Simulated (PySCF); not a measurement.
## Working out the ionisation energy of Cl

Cl [Ne] 3s2 3p5 (2P) → Cl⁺ [Ne] 3s2 3p4 (3P). Computed with PySCF 2.14 in dyall-acv3z (19s12p6d4f, 113 functions), with the spin-free X2C one-electron Hamiltonian (Gaussian nucleus). Frozen: [Ne]; the 31 highest virtual orbitals dropped. Energies in hartree (1 hartree = 27.21139 eV):

```
            part   Cl (lower)  Cl⁺ (upper)
             UHF  -460.903316  -460.471673
CCSD correlation    -0.189265    -0.153773
             (T)    -0.006740    -0.004846
```

Task: What does Hartree-Fock give?

Result: (-460.471673) − (-460.903316) = 0.431643 hartree = 11.746 eV.

Task: What do CCSD and CCSD(T) give?

Result: The CCSD correlation energies differ by 0.035492 hartree = 0.966 eV and the triples by 0.001894 hartree = 0.052 eV, so CCSD gives 12.712 eV and CCSD(T) 12.764 eV.

Measured between the centres of the two terms (NIST): 12.974 eV, so CCSD(T) (valence) is off by -0.210 eV.

What remains against the reference includes basis incompleteness, the frozen core and higher excitations.
